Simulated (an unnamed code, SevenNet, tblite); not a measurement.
Lattice parameter c of 1T (CdI2-type) HfS₂: levels of theory against measurement

Reference value: 5.83 Å (measured, temperature not stated, zero-point anharmonic expansion removed (computed with revB86b-DF2); no thermal correction; as tabulated in Björkman (2014), arXiv:1406.2436).

```json
[
 {"level (code)": "GFN1-xTB (tblite)", "value (Å)": "5.312"},
 {"level (code)": "GFN2-xTB (tblite)", "value (Å)": "4.974"},
 {"level (code)": "SevenNet-l3i5 (SevenNet)", "value (Å)": "…"},
 {"level (code)": "LDA (unnamed code)", "value (Å)": "…"},
 {"level (code)": "PBE (unnamed code)", "value (Å)": "6.822"},
 {"level (code)": "PBE+SOC (unnamed code)", "value (Å)": "6.822"},
 {"level (code)": "PBEsol (unnamed code)", "value (Å)": "5.941"},
 {"level (code)": "PBE-D3(BJ) (unnamed code)", "value (Å)": "5.769"},
 {"level (code)": "PBE-D4 (unnamed code)", "value (Å)": "…"},
 {"level (code)": "rVV10 (unnamed code)", "value (Å)": "…"},
 {"level (code)": "HSE06 (unnamed code)", "value (Å)": "6.679"},
 {"level (code)": "PBE0 (unnamed code)", "value (Å)": "6.598"}
]
```

Q: What belongs in the gaps?

A: 
- SevenNet-l3i5 (SevenNet), value (Å): 6.670
- LDA (unnamed code), value (Å): 5.679
- PBE-D4 (unnamed code), value (Å): 5.861
- rVV10 (unnamed code), value (Å): 5.851

Differences against the reference: GFN1-xTB -8.89 %, GFN2-xTB -14.7 %, SevenNet-l3i5 +14.4 %, LDA -2.59 %, PBE +17.0 %, PBE+SOC +17.0 %, PBEsol +1.90 %, PBE-D3(BJ) -1.05 %, PBE-D4 +0.53 %, rVV10 +0.36 %, HSE06 +14.6 %, PBE0 +13.2 %.

The reference's temperature isn't stated, so close values are not ranked against it. Off by more than 1.75 % (a bound picked here): GFN1-xTB (-8.89 %), GFN2-xTB (-14.7 %), SevenNet-l3i5 (+14.4 %), LDA (-2.59 %), PBE (+17.0 %), PBE+SOC (+17.0 %), PBEsol (+1.90 %), HSE06 (+14.6 %), PBE0 (+13.2 %). The very large misses of PBE, PBE+SOC, HSE06 and PBE0 are in the same 1T phase: these levels lack a dispersion term and hardly bind the layers. The energy is then so flat along c that small differences between these four values are not settled.

The reference has its zero-point expansion removed but no thermal correction, while the calculations are for a static lattice, so the differences are not the levels' errors alone. A static lattice is as a rule a little smaller than the measured one.  Density-functional levels without +SOC have no spin–orbit coupling. GFN1-xTB, GFN2-xTB: the method was fitted mainly to molecules. GFN1-xTB, GFN2-xTB: the run uses a supercell at the zone centre in place of a k mesh. LDA, PBE, PBE+SOC, PBEsol, HSE06, PBE0: the cell comes from a level without a dispersion term, which matters for the spacing of layers, chains or molecules. Cutoffs and k meshes differ between the levels. The unnamed code's density-functional and Hartree–Fock values are scalar-relativistic unless marked +SOC, with PAW data made under PBE.

Machine-learned potentials (SevenNet-l3i5) are trained on DFT data, which may include these solids.

Differences are worked out from the printed values.
